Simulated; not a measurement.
# AlNa− (doublet): PBE, r2SCAN, PBE0, B3LYP, BHLYP, wB97M-V, B2PLYP over vertical spin and charge gaps, aug-cc-pVDZ, part 2 of 3

Gaussian basis; aug-cc-pVDZ, all electrons in the functionals, frozen cores in the correlation of double hybrids and RPA. Earlier steps stand in the parts before.

## 13. PBE0, charge 0, triplet

in.yaml reads:

```yaml
crystal:
  periodic: [false, false, false]
  atoms:
    - {symbol: Al, position_ang: [0.000000, 0.000000, 0.000000]}
    - {symbol: Na, position_ang: [0.000000, 0.000000, 3.173300]}
basis:
  gaussian: {orbitals: aug-cc-pVDZ}
magnetization: {spin_polarized: true, initial_magnetization: 2}
hamiltonian: {xc: {name: PBE0}}
output: {forces: true, orbitals: {seedname: orbitals}}
```

The run is started by

```sh
> dft run in.yaml --threads 1 --pin off --events-out ev --progress --plain --max-ram 2393MiB
```

Standard output (excerpt; [...] marks lines left out):

```text
Functional definition: PBE0
  name "PBE0"
  cite "Adamo & Barone, J. Chem. Phys. 110, 6158 (1999) doi:10.1063/1.478522"
  cite "Perdew, Burke & Ernzerhof, Phys. Rev. Lett. 77, 3865 (1996) doi:10.1103/PhysRevLett.77.3865"
  parent pbe
[...]
526 factors; integrals over basis functions are off by at most 3.7e-4 eV
[...]
mean field -11005.47255669 eV, -404.4436566811 hartree, gradient 2.1e-5 eV, S^2 2.006641; 9 other end points of the search recorded, 0 dependent functions left out
[...]
reference -11005.47260244 eV, -404.4436583624 hartree; 13, 11 occupied and 41, 43 virtual orbitals, 526 factors
Total energy: -11005.47260244 eV, -404.4436583624 hartree
Atom 0 at     0.000000     0.000000     0.000000 Å, force     0.000000    -0.000000     0.212162 eV/Å
Atom 1 at     0.000000     0.000000     3.173300 Å, force     0.000000    -0.000000    -0.212162 eV/Å
Dipole moment:     0.000000     0.000000     1.018233 e Å
```

Run time: 8.5 s. Hardware: 1 thread of Arm Neoverse V1, shared host.

From the report: ⟨S²⟩ of the determinant 2.007 (pure triplet: 2.00).

From charge -1, doublet: +90.9 kJ/mol.

## 14. B3LYP, charge -1, doublet

in.yaml reads:

```yaml
crystal:
  periodic: [false, false, false]
  atoms:
    - {symbol: Al, position_ang: [0.000000, 0.000000, 0.000000]}
    - {symbol: Na, position_ang: [0.000000, 0.000000, 3.173300]}
basis:
  gaussian: {orbitals: aug-cc-pVDZ}
total_charge: -1
magnetization: {spin_polarized: true, initial_magnetization: 1}
hamiltonian: {xc: {name: B3LYP}}
```

The command is unchanged.

Standard output (excerpt; [...] marks lines left out):

```text
Functional definition: B3LYP
  name "B3LYP"
  cite "Stephens, Devlin, Chabalowski & Frisch, J. Phys. Chem. 98, 11623 (1994) doi:10.1021/j100096a001"
  cite "Becke, Phys. Rev. A 38, 3098 (1988) doi:10.1103/PhysRevA.38.3098"
  cite "Lee, Yang & Parr, Phys. Rev. B 37, 785 (1988) doi:10.1103/PhysRevB.37.785"
  cite "Vosko, Wilk & Nusair, Can. J. Phys. 58, 1200 (1980) doi:10.1139/p80-159"
[...]
526 factors; integrals over basis functions are off by at most 3.7e-4 eV
[...]
mean field -11013.18845626 eV, -404.7272107605 hartree, gradient 4.6e-6 eV, S^2 0.940179; 16 other end points of the search recorded, 0 dependent functions left out
reference -11013.18863193 eV, -404.7272172161 hartree; 13, 12 occupied and 41, 42 virtual orbitals, 526 factors
Total energy: -11013.18863193 eV, -404.7272172161 hartree
```

It took 37 s on 1 thread of Arm Neoverse V1, shared host.

From the report: ⟨S²⟩ of the determinant 0.940 (pure doublet: 0.75).

## 15. B3LYP, charge -1, quartet

Edit in.yaml of step 14 so:

```diff
@@ -8,3 +8,3 @@
 total_charge: -1
-magnetization: {spin_polarized: true, initial_magnetization: 1}
+magnetization: {spin_polarized: true, initial_magnetization: 3}
 hamiltonian: {xc: {name: B3LYP}}
```

Launched as before.

Standard output (excerpt; [...] marks lines left out):

```text
Functional definition: B3LYP
  name "B3LYP"
  cite "Stephens, Devlin, Chabalowski & Frisch, J. Phys. Chem. 98, 11623 (1994) doi:10.1021/j100096a001"
  cite "Becke, Phys. Rev. A 38, 3098 (1988) doi:10.1103/PhysRevA.38.3098"
  cite "Lee, Yang & Parr, Phys. Rev. B 37, 785 (1988) doi:10.1103/PhysRevB.37.785"
  cite "Vosko, Wilk & Nusair, Can. J. Phys. 58, 1200 (1980) doi:10.1139/p80-159"
[...]
526 factors; integrals over basis functions are off by at most 3.7e-4 eV
[...]
mean field -11012.75809172 eV, -404.7113951550 hartree, gradient 7.7e-6 eV, S^2 3.752242; 17 other end points of the search recorded, 0 dependent functions left out
reference -11012.75825964 eV, -404.7114013261 hartree; 14, 11 occupied and 40, 43 virtual orbitals, 526 factors
Total energy: -11012.75825964 eV, -404.7114013261 hartree
```

Run time: 27 s. Hardware: 1 thread of Arm Neoverse V1, shared host.

From the report: ⟨S²⟩ of the determinant 3.752 (pure quartet: 3.75).

From charge -1, doublet: +41.5 kJ/mol.

## 16. B3LYP, charge 0, singlet

Edit in.yaml of step 15 so:

```diff
@@ -7,4 +7,3 @@
   gaussian: {orbitals: aug-cc-pVDZ}
-total_charge: -1
-magnetization: {spin_polarized: true, initial_magnetization: 3}
+magnetization: {spin_polarized: true, initial_magnetization: 0}
 hamiltonian: {xc: {name: B3LYP}}
```

Launched as before.

Standard output (excerpt; [...] marks lines left out):

```text
Functional definition: B3LYP
  name "B3LYP"
  cite "Stephens, Devlin, Chabalowski & Frisch, J. Phys. Chem. 98, 11623 (1994) doi:10.1021/j100096a001"
  cite "Becke, Phys. Rev. A 38, 3098 (1988) doi:10.1103/PhysRevA.38.3098"
  cite "Lee, Yang & Parr, Phys. Rev. B 37, 785 (1988) doi:10.1103/PhysRevB.37.785"
  cite "Vosko, Wilk & Nusair, Can. J. Phys. 58, 1200 (1980) doi:10.1139/p80-159"
[...]
526 factors; integrals over basis functions are off by at most 3.7e-4 eV
[...]
mean field -11012.50980039 eV, -404.7022706171 hartree, gradient 1.6e-5 eV, S^2 0.283491; 12 other end points of the search recorded, 0 dependent functions left out
reference -11012.51001829 eV, -404.7022786249 hartree; 12, 12 occupied and 42, 42 virtual orbitals, 526 factors
Total energy: -11012.51001829 eV, -404.7022786249 hartree
```

It took 13 s on 1 thread of Arm Neoverse V1, shared host.

From the report: ⟨S²⟩ of the determinant 0.283 (pure singlet: 0.00).

From charge -1, doublet: +65.5 kJ/mol.

## 17. B3LYP, charge 0, triplet

Edit in.yaml of step 16 so:

```diff
@@ -7,3 +7,3 @@
   gaussian: {orbitals: aug-cc-pVDZ}
-magnetization: {spin_polarized: true, initial_magnetization: 0}
+magnetization: {spin_polarized: true, initial_magnetization: 2}
 hamiltonian: {xc: {name: B3LYP}}
```

Launched as before.

Standard output (excerpt; [...] marks lines left out):

```text
Functional definition: B3LYP
  name "B3LYP"
  cite "Stephens, Devlin, Chabalowski & Frisch, J. Phys. Chem. 98, 11623 (1994) doi:10.1021/j100096a001"
  cite "Becke, Phys. Rev. A 38, 3098 (1988) doi:10.1103/PhysRevA.38.3098"
  cite "Lee, Yang & Parr, Phys. Rev. B 37, 785 (1988) doi:10.1103/PhysRevB.37.785"
  cite "Vosko, Wilk & Nusair, Can. J. Phys. 58, 1200 (1980) doi:10.1139/p80-159"
[...]
526 factors; integrals over basis functions are off by at most 3.7e-4 eV
[...]
mean field -11012.19357957 eV, -404.6906497162 hartree, gradient 9.3e-6 eV, S^2 2.003874; 7 other end points of the search recorded, 0 dependent functions left out
reference -11012.19378942 eV, -404.6906574282 hartree; 13, 11 occupied and 41, 43 virtual orbitals, 526 factors
Total energy: -11012.19378942 eV, -404.6906574282 hartree
```

Wall time 7 s (1 thread of Arm Neoverse V1, shared host).

From the report: ⟨S²⟩ of the determinant 2.004 (pure triplet: 2.00).

From charge -1, doublet: +96.0 kJ/mol.

## 18. BHLYP, charge -1, doublet

Edit in.yaml of step 17 so:

```diff
@@ -7,3 +7,4 @@
   gaussian: {orbitals: aug-cc-pVDZ}
-magnetization: {spin_polarized: true, initial_magnetization: 2}
-hamiltonian: {xc: {name: B3LYP}}
+total_charge: -1
+magnetization: {spin_polarized: true, initial_magnetization: 1}
+hamiltonian: {xc: {name: BHLYP}}
```

Same command.

Standard output (excerpt; [...] marks lines left out):

```text
Functional definition: BHLYP
  name "BHLYP"
  cite "Becke, J. Chem. Phys. 98, 1372 (1993) doi:10.1063/1.464304"
  cite "Becke, Phys. Rev. A 38, 3098 (1988) doi:10.1103/PhysRevA.38.3098"
  cite "Lee, Yang & Parr, Phys. Rev. B 37, 785 (1988) doi:10.1103/PhysRevB.37.785"
[...]
526 factors; integrals over basis functions are off by at most 3.7e-4 eV
[...]
mean field -11011.90901928 eV, -404.6801923187 hartree, gradient 1.7e-5 eV, S^2 1.226508; 7 other end points of the search recorded, 0 dependent functions left out
reference -11011.90913472 eV, -404.6801965608 hartree; 13, 12 occupied and 41, 42 virtual orbitals, 526 factors
Total energy: -11011.90913472 eV, -404.6801965608 hartree
```

Wall time 27 s (1 thread of Arm Neoverse V1, shared host).

From the report: ⟨S²⟩ of the determinant 1.227 (pure doublet: 0.75).

## 19. BHLYP, charge -1, quartet

Edit in.yaml of step 18 so:

```diff
@@ -8,3 +8,3 @@
 total_charge: -1
-magnetization: {spin_polarized: true, initial_magnetization: 1}
+magnetization: {spin_polarized: true, initial_magnetization: 3}
 hamiltonian: {xc: {name: BHLYP}}
```

The command is unchanged.

Standard output (excerpt; [...] marks lines left out):

```text
Functional definition: BHLYP
  name "BHLYP"
  cite "Becke, J. Chem. Phys. 98, 1372 (1993) doi:10.1063/1.464304"
  cite "Becke, Phys. Rev. A 38, 3098 (1988) doi:10.1103/PhysRevA.38.3098"
  cite "Lee, Yang & Parr, Phys. Rev. B 37, 785 (1988) doi:10.1103/PhysRevB.37.785"
[...]
526 factors; integrals over basis functions are off by at most 3.7e-4 eV
[...]
mean field -11011.51740042 eV, -404.6658005909 hartree, gradient 2.3e-6 eV, S^2 3.755439; 15 other end points of the search recorded, 0 dependent functions left out
reference -11011.51751499 eV, -404.6658048011 hartree; 14, 11 occupied and 40, 43 virtual orbitals, 526 factors
Total energy: -11011.51751499 eV, -404.6658048011 hartree
```

It took 28 s on 1 thread of Arm Neoverse V1, shared host.

From the report: ⟨S²⟩ of the determinant 3.755 (pure quartet: 3.75).

From charge -1, doublet: +37.8 kJ/mol.

## 20. BHLYP, charge 0, triplet

Edit in.yaml of step 19 so:

```diff
@@ -7,4 +7,3 @@
   gaussian: {orbitals: aug-cc-pVDZ}
-total_charge: -1
-magnetization: {spin_polarized: true, initial_magnetization: 3}
+magnetization: {spin_polarized: true, initial_magnetization: 2}
 hamiltonian: {xc: {name: BHLYP}}
```

The command is unchanged.

Standard output (excerpt; [...] marks lines left out):

```text
Functional definition: BHLYP
  name "BHLYP"
  cite "Becke, J. Chem. Phys. 98, 1372 (1993) doi:10.1063/1.464304"
  cite "Becke, Phys. Rev. A 38, 3098 (1988) doi:10.1103/PhysRevA.38.3098"
  cite "Lee, Yang & Parr, Phys. Rev. B 37, 785 (1988) doi:10.1103/PhysRevB.37.785"
[...]
526 factors; integrals over basis functions are off by at most 3.7e-4 eV
[...]
mean field -11011.07939929 eV, -404.6497043462 hartree, gradient 1.7e-5 eV, S^2 2.007318; 2 other end points of the search recorded, 0 dependent functions left out
reference -11011.07953746 eV, -404.6497094241 hartree; 13, 11 occupied and 41, 43 virtual orbitals, 526 factors
Total energy: -11011.07953746 eV, -404.6497094241 hartree
```

Run time: 3.2 s. Hardware: 1 thread of Arm Neoverse V1, shared host.

From the report: ⟨S²⟩ of the determinant 2.007 (pure triplet: 2.00).

From charge -1, doublet: +80.0 kJ/mol.

## 21. wB97M-V, charge -1, doublet

in.yaml reads:

```yaml
crystal:
  periodic: [false, false, false]
  atoms:
    - {symbol: Al, position_ang: [0.000000, 0.000000, 0.000000]}
    - {symbol: Na, position_ang: [0.000000, 0.000000, 3.173300]}
basis:
  gaussian: {orbitals: aug-cc-pVDZ}
total_charge: -1
magnetization: {spin_polarized: true, initial_magnetization: 1}
hamiltonian: {xc: {name: wB97M-V}}
output: {forces: true, orbitals: {seedname: orbitals}}
```

Launched as before.

Standard output:

```text
Functional definition: wB97M-V
  name "wB97M-V"
  cite "Mardirossian & Head-Gordon, J. Chem. Phys. 144, 214110 (2016) doi:10.1063/1.4952647"
  cite "Becke, J. Chem. Phys. 107, 8554 (1997) doi:10.1063/1.475007"
  cite "Vydrov & Van Voorhis, J. Chem. Phys. 133, 244103 (2010) doi:10.1063/1.3521275"
  # Of w^i u^j: cxij and so on, Table III.
  parameter omega = 0.3/bohr
  parameter cx = 0.15
  parameter cx01 = 1.007
  parameter cx10 = 0.259
  parameter css00 = 0.443
  parameter css04 = -1.437
  parameter css10 = -4.535
  parameter css20 = -3.390
  parameter css43 = 4.278
  parameter cos00 = 1.000
  parameter cos10 = 1.358
  parameter cos20 = 2.924
  parameter cos21 = -8.812
  parameter cos60 = -1.390
  parameter cos61 = 9.142
  parameter b = 6.0
  parameter c = 0.01
  gx(w, u) = 1 - cx + cx01*u + cx10*w
  gss(w, u) = css00 + css04*u^4 + css10*w + css20*w^2 + css43*w^4*u^3
  gos(w, u) = cos00 + cos10*w + (cos20 + cos21*u)*w^2 + (cos60 + cos61*u)*w^6
  exchange = spin_sum(e_x_unif_sr(omega)*gx(b97_w, b97_u_x)) + cx*exact_x_sr(omega) + exact_x_lr(omega)
  correlation = spin_sum(e_c_pw_mod_same_spin*gss(b97_w, b97_u_same))
      + integral(e_c_pw_mod_opposite_spin*gos(b97_w_opposite, b97_u_opposite)) + vv10(b, c)
526 factors; integrals over basis functions are off by at most 3.7e-4 eV
269 factors; integrals over basis functions are off by at most 4.2e-5 eV
mean field evaluation 1: about -11006.2768 eV, gradient 8.8e0 eV
mean field evaluation 2: about -11007.8573 eV, gradient 1.3e1 eV
mean field evaluation 4: about -11011.0643 eV, gradient 1.3e0 eV
mean field evaluation 8: about -11011.1341 eV, gradient 1.3e-1 eV
mean field evaluation 16: about -11011.1452 eV, gradient 1.1e-2 eV
mean field evaluation 32: about -11011.1452 eV, gradient 1.0e-5 eV
mean field evaluation 64: about -11010.9270 eV, gradient 1.4e0 eV
mean field -11011.14519892 eV, -404.6521224381 hartree, gradient 1.0e-5 eV, S^2 0.919228; 7 other end points of the search recorded, 0 dependent functions left out
the calculation of the forces begins
reference -11011.14512204 eV, -404.6521196128 hartree; 13, 12 occupied and 41, 42 virtual orbitals, 526 factors
Total energy: -11011.14512204 eV, -404.6521196128 hartree
Atom 0 at     0.000000     0.000000     0.000000 Å, force     0.000000    -0.000000    -0.021549 eV/Å
Atom 1 at     0.000000     0.000000     3.173300 Å, force    -0.000000    -0.000000     0.021549 eV/Å
Dipole moment:    -0.000000     0.000000    -0.075780 e Å
```

It took 66 s on 1 thread of Arm Neoverse V1, shared host; peak memory 0.3 GiB.

From the report: ⟨S²⟩ of the determinant 0.919 (pure doublet: 0.75).

## 22. wB97M-V, charge -1, quartet

Edit in.yaml of step 21 so:

```diff
@@ -8,3 +8,3 @@
 total_charge: -1
-magnetization: {spin_polarized: true, initial_magnetization: 1}
+magnetization: {spin_polarized: true, initial_magnetization: 3}
 hamiltonian: {xc: {name: wB97M-V}}
```

Launched as before.

Standard output:

```text
Functional definition: wB97M-V
  name "wB97M-V"
  cite "Mardirossian & Head-Gordon, J. Chem. Phys. 144, 214110 (2016) doi:10.1063/1.4952647"
  cite "Becke, J. Chem. Phys. 107, 8554 (1997) doi:10.1063/1.475007"
  cite "Vydrov & Van Voorhis, J. Chem. Phys. 133, 244103 (2010) doi:10.1063/1.3521275"
  # Of w^i u^j: cxij and so on, Table III.
  parameter omega = 0.3/bohr
  parameter cx = 0.15
  parameter cx01 = 1.007
  parameter cx10 = 0.259
  parameter css00 = 0.443
  parameter css04 = -1.437
  parameter css10 = -4.535
  parameter css20 = -3.390
  parameter css43 = 4.278
  parameter cos00 = 1.000
  parameter cos10 = 1.358
  parameter cos20 = 2.924
  parameter cos21 = -8.812
  parameter cos60 = -1.390
  parameter cos61 = 9.142
  parameter b = 6.0
  parameter c = 0.01
  gx(w, u) = 1 - cx + cx01*u + cx10*w
  gss(w, u) = css00 + css04*u^4 + css10*w + css20*w^2 + css43*w^4*u^3
  gos(w, u) = cos00 + cos10*w + (cos20 + cos21*u)*w^2 + (cos60 + cos61*u)*w^6
  exchange = spin_sum(e_x_unif_sr(omega)*gx(b97_w, b97_u_x)) + cx*exact_x_sr(omega) + exact_x_lr(omega)
  correlation = spin_sum(e_c_pw_mod_same_spin*gss(b97_w, b97_u_same))
      + integral(e_c_pw_mod_opposite_spin*gos(b97_w_opposite, b97_u_opposite)) + vv10(b, c)
526 factors; integrals over basis functions are off by at most 3.7e-4 eV
269 factors; integrals over basis functions are off by at most 4.2e-5 eV
mean field evaluation 1: about -11004.5875 eV, gradient 9.9e0 eV
mean field evaluation 2: about -11006.9491 eV, gradient 1.3e1 eV
mean field evaluation 4: about -11010.6757 eV, gradient 1.6e0 eV
mean field evaluation 8: about -11010.7911 eV, gradient 2.1e-1 eV
mean field evaluation 16: about -11010.7978 eV, gradient 6.9e-3 eV
mean field evaluation 32: about -11010.7978 eV, gradient 9.1e-6 eV
mean field evaluation 64: about -11010.7978 eV, gradient 5.0e-7 eV
mean field -11010.79779890 eV, -404.6393557229 hartree, gradient 5.0e-7 eV, S^2 3.755033; 5 other end points of the search recorded, 0 dependent functions left out
the calculation of the forces begins
reference -11010.79779669 eV, -404.6393556417 hartree; 14, 11 occupied and 40, 43 virtual orbitals, 526 factors
Total energy: -11010.79779669 eV, -404.6393556417 hartree
Atom 0 at     0.000000     0.000000     0.000000 Å, force    -0.000000    -0.000000     0.208383 eV/Å
Atom 1 at     0.000000     0.000000     3.173300 Å, force    -0.000000    -0.000000    -0.208383 eV/Å
Dipole moment:     0.000000     0.000000     0.696640 e Å
```

Run time: 62 s. Hardware: 1 thread of Arm Neoverse V1, shared host; peak memory 0.29 GiB.

From the report: ⟨S²⟩ of the determinant 3.755 (pure quartet: 3.75).

From charge -1, doublet: +33.5 kJ/mol.

## 23. wB97M-V, charge 0, singlet

in.yaml reads:

```yaml
crystal:
  periodic: [false, false, false]
  atoms:
    - {symbol: Al, position_ang: [0.000000, 0.000000, 0.000000]}
    - {symbol: Na, position_ang: [0.000000, 0.000000, 3.173300]}
basis:
  gaussian: {orbitals: aug-cc-pVDZ}
magnetization: {spin_polarized: true, initial_magnetization: 0}
hamiltonian: {xc: {name: wB97M-V}}
output: {orbitals: {seedname: orbitals}}
```

Same command.

Standard output (excerpt; [...] marks lines left out):

```text
Functional definition: wB97M-V
  name "wB97M-V"
  cite "Mardirossian & Head-Gordon, J. Chem. Phys. 144, 214110 (2016) doi:10.1063/1.4952647"
  cite "Becke, J. Chem. Phys. 107, 8554 (1997) doi:10.1063/1.475007"
  cite "Vydrov & Van Voorhis, J. Chem. Phys. 133, 244103 (2010) doi:10.1063/1.3521275"
  # Of w^i u^j: cxij and so on, Table III.
[...]
  gx(w, u) = 1 - cx + cx01*u + cx10*w
[...]
526 factors; integrals over basis functions are off by at most 3.7e-4 eV
269 factors; integrals over basis functions are off by at most 4.2e-5 eV
[...]
mean field -11010.65552355 eV, -404.6341272000 hartree, gradient 1.7e-6 eV, S^2 0.000000; 2 other end points of the search recorded, 0 dependent functions left out
reference -11010.65557329 eV, -404.6341290279 hartree; 12, 12 occupied and 42, 42 virtual orbitals, 526 factors
Total energy: -11010.65557329 eV, -404.6341290279 hartree
```

Run time: 19 s. Hardware: 1 thread of Arm Neoverse V1, shared host; peak memory 0.28 GiB.

From the report: ⟨S²⟩ of the determinant 0.000 (pure singlet: 0.00).

From charge -1, doublet: +47.2 kJ/mol.

(Part 2 of 3 ends here.)
